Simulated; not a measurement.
Zinc-blende MgTe (metastable phase), treated with PBE+SOC (PAW).

Run with plane-wave cutoff 520 eV, 10×10×10 k mesh, Fermi–Dirac smearing 0.01 eV, PAW data made under PBE.

The direct gap at Γ against volume; x = 100 ln(V/34.493 Å³). One gap is withheld.

```csv
V (Å³/atom),x,gap (eV)
32.424,-6.19,?
33.114,-4.08,2.243
33.803,-2.02,2.152
34.493,0.00,2.065
35.183,1.98,1.981
35.873,3.92,1.900
36.563,5.83,1.821
```

### Question
Fit a straight line to the rows shown, give the volume deformation potential and predict the withheld gap.

### Answer
Means of the 6 rows: x̄ = 0.938, ȳ = 2.0270 eV. Σ(x − x̄)(y − ȳ) = -2.9237 and Σ(x − x̄)² = 68.720, so the slope is -0.0425 eV per unit of x, and dE_g/d ln V = 100 × (-0.0425) eV. At x = -6.19: 2.0270 + (-0.0425) × (-6.19 − (0.938)) = 2.330 eV. The run gives 2.337 eV, 0.007 eV above the line, as the curve bends the same way over all rows.

Measured, for comparison: band gap 3.67 eV (2 K, no zero-point or thermal correction; as tabulated in arXiv:1206.3780). Computed less measured: band gap -1.61 eV.

The program is a code for electronic structure.
